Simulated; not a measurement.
# BSiNH (doublet): correlated methods under varied settings

Aim: run BSiNH (doublet) at one geometry under a spread of methods and options, and see what each costs and gives.

Method: the settings change from run to run; program: unnamed code, Gaussian basis.

20 further runs of the same task are left out: 9 that didn't finish, 11 set aside as unsound or not needed.

## 1. The system

The geometry is a PBE0/def2-TZVP stationary point (not a proven minimum) of the parent state, kept for this charge and spin.

4 atoms, charge 0, spin multiplicity 2.

Atoms are counted from 1 here; the program's logs count them from 0.

Bond lengths: N1–B2 1.336 Å, N1–Si3 1.777 Å, B2–Si3 2.063 Å, B2–H4 1.181 Å. Angles: B2–N1–Si3 81.7°, N1–B2–Si3 58.5°, N1–B2–H4 153.5°, Si3–B2–H4 148.1°, N1–Si3–B2 39.9°.

Geometry (Å):

| atom | x (Å) | y (Å) | z (Å) |
| --- | --- | --- | --- |
| N1 | 0.0000 | -0.7598 | 0.6654 |
| B2 | 0.0000 | 0.4740 | 1.1778 |
| Si3 | 0.0000 | 0.1517 | -0.8595 |
| H4 | 0.0000 | 1.2476 | 2.0700 |

## 2. HF/6-31G

The input, in.yaml:

```yaml
crystal:
  periodic: [false, false, false]
  atoms:
    - {symbol: N, position_ang: [0.000000, -0.759800, 0.665432]}
    - {symbol: B, position_ang: [0.000000, 0.473968, 1.177819]}
    - {symbol: Si, position_ang: [0.000000, 0.151704, -0.859531]}
    - {symbol: H, position_ang: [0.000000, 1.247631, 2.069996]}
basis:
  gaussian: {orbitals: 6-31G}
magnetization: {spin_polarized: false, initial_magnetization: 1}
hamiltonian: {xc: hf}
output: {orbitals: {seedname: orbitals}}
```

Run with:

```bash
dft run in.yaml --threads 1 --pin off --events-out ev --progress --plain --max-ram 2393MiB
```

The program printed:

```text
Functional definition: HF
  name "HF"
  cite "Fock, Z. Phys. 61, 126 (1930) doi:10.1007/BF01340294"
  parent pbe
  exchange = exact_x
  correlation = 0
430 factors; integrals over basis functions are off by at most 2.3e-4 eV
mean field evaluation 1: about -10023.6496 eV, gradient 3.7e1 eV
mean field evaluation 2: about -10023.6539 eV, gradient 3.7e1 eV
mean field evaluation 4: about -10027.2567 eV, gradient 3.2e0 eV
mean field evaluation 8: about -10027.3097 eV, gradient 2.5e-3 eV
mean field evaluation 16: about -10024.0241 eV, gradient 3.1e-1 eV
mean field -10027.30967498 eV, -368.4968338010 hartree, gradient 1.4e-5 eV, S^2 0.750000; 0 other end points of the search recorded, 0 dependent functions left out
reference -10027.30967498 eV, -368.4968338010 hartree; 14, 13 occupied and 19, 20 virtual orbitals, 430 factors
Total energy: -10027.30967498 eV, -368.4968338010 hartree
```

It took 0.24 s on 1 thread of Arm Neoverse V2, shared host.

## 3. MP2 on UHF/cc-pVDZ

Changes to in.yaml since step 2:

```diff
@@ -8,5 +8,5 @@
 basis:
-  gaussian: {orbitals: 6-31G}
-magnetization: {spin_polarized: false, initial_magnetization: 1}
-hamiltonian: {xc: hf}
-output: {orbitals: {seedname: orbitals}}
+  gaussian: {orbitals: cc-pVDZ}
+magnetization: {spin_polarized: true, initial_magnetization: 1}
+correlation: {method: mp2, electrons: outside_noble_gas}
+output: {forces: true}
```

The command is unchanged.

The program printed, cut to the lines that bear on the results:

```text
Functional definition: HF
  name "HF"
  cite "Fock, Z. Phys. 61, 126 (1930) doi:10.1007/BF01340294"
  parent pbe
[...]
496 factors; integrals over basis functions are off by at most 7.4e-4 eV
[...]
mean field -10030.17294342 eV, -368.6020569754 hartree, gradient 3.1e-6 eV, S^2 0.776953; 3 other end points of the search recorded, 0 dependent functions left out
7 core orbitals not correlated: weight in the atoms' cores, before any rotation towards them, 1.000 or more for the frozen orbitals, at most 0.000 for the correlated occupied ones
reference -10030.17294342 eV, -368.6020569754 hartree; 7, 6 occupied and 37, 38 virtual orbitals, 496 factors
second order -8.52828127 eV of doubles, -0.00000000 eV of singles
[...]
Total energy: -10038.70122470 eV, -368.9154655315 hartree
Atom 0 at     0.000000    -0.759800     0.665432 Å, force     0.000000    -0.612633    -0.660697 eV/Å
Atom 1 at     0.000000     0.473968     1.177819 Å, force    -0.000000     0.538538     0.716320 eV/Å
Atom 2 at     0.000000     0.151704    -0.859531 Å, force     0.000000    -0.202435    -0.183348 eV/Å
Atom 3 at     0.000000     1.247631     2.069996 Å, force     0.000000     0.276530     0.127725 eV/Å
Dipole moment:    -0.000000     0.250616    -0.072461 e Å
```

Wall time 1.1 s (1 thread of Arm Neoverse V2, shared host).

From the report: ⟨S²⟩ of the determinant 0.777 (pure doublet: 0.75).

## 4. MP2 on UHF/cc-pVDZ

Changes to in.yaml since step 3:

```diff
@@ -11,2 +11,2 @@
 correlation: {method: mp2, electrons: outside_noble_gas}
-output: {forces: true}
+scf: {lower_state_search: off}
```

Launched as before.

The program printed, cut to the lines that bear on the results:

```text
Functional definition: HF
  name "HF"
  cite "Fock, Z. Phys. 61, 126 (1930) doi:10.1007/BF01340294"
  parent pbe
[...]
496 factors; integrals over basis functions are off by at most 7.4e-4 eV
[...]
mean field -10030.17294342 eV, -368.6020569754 hartree, gradient 3.1e-6 eV, S^2 0.776953; 0 other end points of the search recorded, 0 dependent functions left out
7 core orbitals not correlated: weight in the atoms' cores, before any rotation towards them, 1.000 or more for the frozen orbitals, at most 0.000 for the correlated occupied ones
reference -10030.17294342 eV, -368.6020569754 hartree; 7, 6 occupied and 37, 38 virtual orbitals, 496 factors
second order -8.52828127 eV of doubles, -0.00000000 eV of singles
Total energy: -10038.70122470 eV, -368.9154655315 hartree
Checks for a lower state left out: stability, starts, cluster_reference, orbital_swaps, neighbouring_geometries, increment
```

Run time: 0.33 s. Hardware: 1 thread of Arm Neoverse V2, shared host.

From the report: ⟨S²⟩ of the determinant 0.777 (pure doublet: 0.75).

## 5. CCSD(T) on ROHF/cc-pVDZ

The input, in.yaml:

```yaml
crystal:
  periodic: [false, false, false]
  atoms:
    - {symbol: N, position_ang: [0.000000, -0.759800, 0.665432]}
    - {symbol: B, position_ang: [0.000000, 0.473968, 1.177819]}
    - {symbol: Si, position_ang: [0.000000, 0.151704, -0.859531]}
    - {symbol: H, position_ang: [0.000000, 1.247631, 2.069996]}
basis:
  gaussian: {orbitals: cc-pVDZ, fitting: {mean_field: def2-universal-jkfit}}
magnetization: {spin_polarized: false, initial_magnetization: 1}
correlation: {method: ccsd_t, electrons: valence, diis_vectors: 2}
```

The command is unchanged.

The program printed, cut to the lines that bear on the results:

```text
Functional definition: HF
  name "HF"
  cite "Fock, Z. Phys. 61, 126 (1930) doi:10.1007/BF01340294"
  parent pbe
[...]
298 factors; integrals over basis functions are off by at most 2.3e-1 eV
[...]
mean field -10030.03867010 eV, -368.5971225218 hartree, gradient 1.7e-6 eV, S^2 0.750000; 4 other end points of the search recorded, 0 dependent functions left out
[...]
determinant -10030.03867010 eV, -368.5971225218 hartree, with singles and doubles -10039.29003813 eV, -368.9371040261 hartree
determinant -10028.43688929 eV, -368.5382581629 hartree, with singles and doubles -10037.81671722 eV, -368.8829604811 hartree
determinant -10026.71203812 eV, -368.4748710515 hartree, with singles and doubles -10036.06867612 eV, -368.8187211556 hartree
determinant -10026.65370211 eV, -368.4727272426 hartree, with singles and doubles -10035.13762372 eV, -368.7845056111 hartree
7 core orbitals not correlated: weight in the atoms' cores, before any rotation towards them, 1.000 or more for the frozen orbitals, at most 0.000 for the correlated occupied ones
reference -10030.03867010 eV, -368.5971225218 hartree; 7, 6 occupied and 37, 38 virtual orbitals, 298 factors
second order -8.65274099 eV of doubles, -0.06407763 eV of singles
cycle   1  -9.25118579 eV  change    1.8e-4 eV  update   1.4e-3
[...]
cycle   8  -9.25171869 eV  change   -1.1e-5 eV  update   8.9e-6
perturbative correction -0.44699914 eV, -0.0164269156 hartree
Total energy: -10039.73738793 eV, -368.9535438281 hartree
```

It took 3.4 s on 1 thread of Arm Neoverse V2, shared host.

From the report: correlation -9.6987 eV; T1 0.024; largest double amplitude 0.07.

## 6. HF/cc-pVDZ

Changes to in.yaml since step 5:

```diff
@@ -8,4 +8,5 @@
 basis:
-  gaussian: {orbitals: cc-pVDZ, fitting: {mean_field: def2-universal-jkfit}}
+  gaussian: {orbitals: cc-pVDZ}
 magnetization: {spin_polarized: false, initial_magnetization: 1}
-correlation: {method: ccsd_t, electrons: valence, diis_vectors: 2}
+hamiltonian: {xc: hf}
+output: {orbitals: {seedname: orbitals}}
```

Launched as before.

The program printed:

```text
Functional definition: HF
  name "HF"
  cite "Fock, Z. Phys. 61, 126 (1930) doi:10.1007/BF01340294"
  parent pbe
  exchange = exact_x
  correlation = 0
496 factors; integrals over basis functions are off by at most 7.4e-4 eV
mean field evaluation 1: about -10026.1158 eV, gradient 3.7e1 eV
mean field evaluation 2: about -10026.2441 eV, gradient 3.7e1 eV
mean field evaluation 4: about -10029.9579 eV, gradient 3.8e0 eV
mean field evaluation 8: about -10030.0371 eV, gradient 3.7e-1 eV
mean field evaluation 16: about -9911.4463 eV, gradient 1.7e2 eV
mean field -10030.03961815 eV, -368.5971573621 hartree, gradient 2.2e-5 eV, S^2 0.750000; 0 other end points of the search recorded, 0 dependent functions left out
reference -10030.03961815 eV, -368.5971573621 hartree; 14, 13 occupied and 37, 38 virtual orbitals, 496 factors
Total energy: -10030.03961815 eV, -368.5971573621 hartree
```

Wall time 0.36 s (1 thread of Arm Neoverse V2, shared host).

## 7. MP2 on ROHF/STO-3G

Changes to in.yaml since step 6:

```diff
@@ -8,5 +8,6 @@
 basis:
-  gaussian: {orbitals: cc-pVDZ}
+  gaussian: {orbitals: STO-3G}
 magnetization: {spin_polarized: false, initial_magnetization: 1}
-hamiltonian: {xc: hf}
-output: {orbitals: {seedname: orbitals}}
+correlation: {method: mp2, electrons: all}
+accuracy: high
+output: {forces: true}
```

Same command.

The program printed, cut to the lines that bear on the results:

```text
Functional definition: HF
  name "HF"
  cite "Fock, Z. Phys. 61, 126 (1930) doi:10.1007/BF01340294"
  parent pbe
[...]
364 factors; integrals over basis functions are off by at most 1.5e-8 eV
[...]
mean field -9910.93176037 eV, -364.2200243228 hartree, gradient 1.5e-8 eV, S^2 0.750000; 2 other end points of the search recorded, 0 dependent functions left out
[...]
reference -9910.93176037 eV, -364.2200243228 hartree; 14, 13 occupied and 6, 7 virtual orbitals, 364 factors
second order -4.44304011 eV of doubles, -0.04558798 eV of singles
[...]
Total energy: -9915.42038846 eV, -364.3849783627 hartree
Atom 0 at     0.000000    -0.759800     0.665432 Å, force    -0.000000    -1.533610    -0.399742 eV/Å
Atom 1 at     0.000000     0.473968     1.177819 Å, force     0.000000     1.595823    -0.317133 eV/Å
Atom 2 at     0.000000     0.151704    -0.859531 Å, force     0.000000     0.345029     1.212020 eV/Å
Atom 3 at     0.000000     1.247631     2.069996 Å, force    -0.000000    -0.407242    -0.495145 eV/Å
Dipole moment:     0.000000     0.150944    -0.311828 e Å
```

It took 0.39 s on 1 thread of Arm Neoverse V2, shared host.

## 8. MRCISD+Q(1,7)/6-31G

Changes to in.yaml since step 7:

```diff
@@ -8,6 +8,4 @@
 basis:
-  gaussian: {orbitals: STO-3G}
+  gaussian: {orbitals: 6-31G, point_charges: [{charge: 1.00, position_ang: [2.542, 0.362, -0.176]}]}
 magnetization: {spin_polarized: false, initial_magnetization: 1}
-correlation: {method: mp2, electrons: all}
-accuracy: high
-output: {forces: true}
+correlation: {method: fic_mrcisd_q, electrons: valence, active_space: {window: {electrons: 1, orbitals: 7}}}
```

Launched as before.

The program printed, cut to the lines that bear on the results:

```text
Functional definition: HF
  name "HF"
  cite "Fock, Z. Phys. 61, 126 (1930) doi:10.1007/BF01340294"
  parent pbe
[...]
430 factors; integrals over basis functions are off by at most 2.3e-4 eV
[...]
mean field -10027.30388727 eV, -368.4966211065 hartree, gradient 4.3e-6 eV, S^2 0.750000; 4 other end points of the search recorded, 0 dependent functions left out
reference -10027.30388727 eV, -368.4966211065 hartree; 14, 13 occupied and 19, 20 virtual orbitals, 430 factors
state -10027.30388727 eV, -368.4966211065 hartree
contracted CI cycle   1: correlation 0.00000000 eV, 0.0000000000 hartree, residual 1.92e1 eV
contracted CI cycle   2: correlation -5.40354728 eV, -0.1985766999 hartree, residual 3.96e0 eV
contracted CI cycle   3: correlation -5.74977027 eV, -0.2113001600 hartree, residual 1.18e0 eV
contracted CI cycle   4: correlation -5.78156212 eV, -0.2124684890 hartree, residual 4.08e-1 eV
contracted CI cycle   5: correlation -5.78590744 eV, -0.2126281764 hartree, residual 1.49e-1 eV
contracted CI cycle   6: correlation -5.78649069 eV, -0.2126496107 hartree, residual 5.15e-2 eV
contracted CI cycle   7: correlation -5.78655840 eV, -0.2126520991 hartree, residual 1.73e-2 eV
contracted CI cycle   8: correlation -5.78656612 eV, -0.2126523828 hartree, residual 5.86e-3 eV
contracted CI cycle   9: correlation -5.78656699 eV, -0.2126524145 hartree, residual 1.93e-3 eV
contracted CI cycle  10: correlation -5.78656708 eV, -0.2126524179 hartree, residual 6.24e-4 eV
state -10027.30388727 eV, -368.4966211065 hartree; corrected -10033.79041567 eV, -368.7349966284 hartree
WARN: 6 active orbitals are nearly empty or full. The corrections depend on them more than the energy does, and are more stable in an active space without them
Total energy: -10033.79041567 eV, -368.7349966284 hartree
```

Wall time 1.5 s (1 thread of Arm Neoverse V2, shared host).

From the report: 7 determinants; active occupations 1.00, 0.00, 0.00, 0.00, 0.00, 0.00, 0.00. The report marks this result as in doubt.

## 9. MP2 on ROHF/cc-pVDZ

The input, in.yaml:

```yaml
crystal:
  periodic: [false, false, false]
  atoms:
    - {symbol: N, position_ang: [0.000000, -0.759800, 0.665432]}
    - {symbol: B, position_ang: [0.000000, 0.473968, 1.177819]}
    - {symbol: Si, position_ang: [0.000000, 0.151704, -0.859531]}
    - {symbol: H, position_ang: [0.000000, 1.247631, 2.069996]}
basis:
  gaussian: {orbitals: cc-pVDZ}
magnetization: {spin_polarized: false, initial_magnetization: 1}
correlation: {method: mp2, electrons: valence}
accuracy: high
output: {forces: true}
```

The command is unchanged.

The program printed, cut to the lines that bear on the results:

```text
Functional definition: HF
  name "HF"
  cite "Fock, Z. Phys. 61, 126 (1930) doi:10.1007/BF01340294"
  parent pbe
[...]
1105 factors; integrals over basis functions are off by at most 3.8e-9 eV
[...]
mean field -10030.03967943 eV, -368.5971596138 hartree, gradient 1.5e-8 eV, S^2 0.750000; 2 other end points of the search recorded, 0 dependent functions left out
[...]
7 core orbitals not correlated: weight in the atoms' cores, before any rotation towards them, 1.000 or more for the frozen orbitals, at most 0.000 for the correlated occupied ones
reference -10030.03967943 eV, -368.5971596138 hartree; 7, 6 occupied and 37, 38 virtual orbitals, 1105 factors
second order -8.65402291 eV of doubles, -0.06408508 eV of singles
[...]
Total energy: -10038.75778741 eV, -368.9175441730 hartree
Atom 0 at     0.000000    -0.759800     0.665432 Å, force     0.000000    -0.704547    -0.622172 eV/Å
Atom 1 at     0.000000     0.473968     1.177819 Å, force     0.000000     0.616231     0.661145 eV/Å
Atom 2 at     0.000000     0.151704    -0.859531 Å, force    -0.000000    -0.170190    -0.183322 eV/Å
Atom 3 at     0.000000     1.247631     2.069996 Å, force     0.000000     0.258506     0.144348 eV/Å
Dipole moment:    -0.000000     0.238724    -0.062973 e Å
```

Run time: 3.2 s. Hardware: 1 thread of Arm Neoverse V2, shared host.

## 10. CCSD on UHF/cc-pVDZ

Changes to in.yaml since step 9:

```diff
@@ -9,5 +9,3 @@
   gaussian: {orbitals: cc-pVDZ}
-magnetization: {spin_polarized: false, initial_magnetization: 1}
-correlation: {method: mp2, electrons: valence}
-accuracy: high
-output: {forces: true}
+magnetization: {spin_polarized: true, initial_magnetization: 1}
+correlation: {method: ccsd, electrons: valence}
```

Same command.

The program printed, cut to the lines that bear on the results:

```text
Functional definition: HF
  name "HF"
  cite "Fock, Z. Phys. 61, 126 (1930) doi:10.1007/BF01340294"
  parent pbe
[...]
496 factors; integrals over basis functions are off by at most 7.4e-4 eV
[...]
mean field -10030.17294342 eV, -368.6020569754 hartree, gradient 3.1e-6 eV, S^2 0.776953; 6 other end points of the search recorded, 0 dependent functions left out
determinant -10030.17294342 eV, -368.6020569754 hartree, with singles and doubles -10039.29723738 eV, -368.9373685938 hartree
determinant -10028.58066119 eV, -368.5435416824 hartree, with singles and doubles -10037.82068699 eV, -368.8831063677 hartree
determinant -10027.02372554 eV, -368.4863253527 hartree, with singles and doubles -10036.07977490 eV, -368.8191290285 hartree
determinant -10026.72740011 eV, -368.4754355942 hartree, with singles and doubles -10035.14009900 eV, -368.7845965761 hartree
7 core orbitals not correlated: weight in the atoms' cores, before any rotation towards them, 1.000 or more for the frozen orbitals, at most 0.000 for the correlated occupied ones
reference -10030.17294342 eV, -368.6020569754 hartree; 7, 6 occupied and 37, 38 virtual orbitals, 496 factors
second order -8.52828127 eV of doubles, -0.00000000 eV of singles
cycle   1  -9.12425491 eV  change    3.9e-5 eV  update   1.1e-3
[...]
cycle   8  -9.12452077 eV  change    7.7e-6 eV  update   3.6e-6
Total energy: -10039.29746419 eV, -368.9373769288 hartree
```

It took 4.1 s on 1 thread of Arm Neoverse V2, shared host.

From the report: ⟨S²⟩ of the determinant 0.777 (pure doublet: 0.75); correlation -9.1245 eV; T1 0.022; largest double amplitude 0.07.

## 11. The runs in one table

Where basis and cores are those of an earlier UCCSDT(Q)/cc-pVDZ run (-10039.8030 eV), and the state is the same kind, the miss against it is given. † marks a result that the program doubts.

| level | correlated | functions | energy (eV) | from UCCSDT(Q) (meV) | time |
| --- | --- | --- | --- | --- | --- |
| HF/6-31G |  | 33 | -10027.3097 |  | 0.24 s |
| MP2 on UHF/cc-pVDZ | outside noble gas | 51 | -10038.7012 | 1101.7 | 1.1 s |
| MP2 on UHF/cc-pVDZ | outside noble gas | 51 | -10038.7012 | 1101.7 | 0.33 s |
| CCSD(T) on ROHF/cc-pVDZ | valence | 51 | -10039.7374 | 65.6 | 3.4 s |
| HF/cc-pVDZ |  | 51 | -10030.0396 | 9763.3 | 0.36 s |
| MP2 on ROHF/STO-3G | all | 20 | -9915.4204 |  | 0.39 s |
| MRCISD+Q(1,7)/6-31G (beside a point charge) † | valence | 33 | -10033.7904 |  | 1.5 s |
| MP2 on ROHF/cc-pVDZ | valence | 51 | -10038.7578 | 1045.2 | 3.2 s |
| CCSD on UHF/cc-pVDZ | valence | 51 | -10039.2975 | 505.5 | 4.1 s |

## 12. Outcome

| quantity | value |
| --- | --- |
| runs | 9 |
| quickest | HF/6-31G, 0.24 s |
| slowest | CCSD on UHF/cc-pVDZ, 4.1 s |

In words: Total energies in different bases, with other cores or another treatment of relativity can't be set against each other. CCSD on UHF/cc-pVDZ took 17 times as long as HF/6-31G; the jobs differ in more than the method. Among the correlated runs with a miss given, it spans +66 to +1102 meV. Hartree-Fock, CASSCF and CASCI lack dynamic correlation by design.
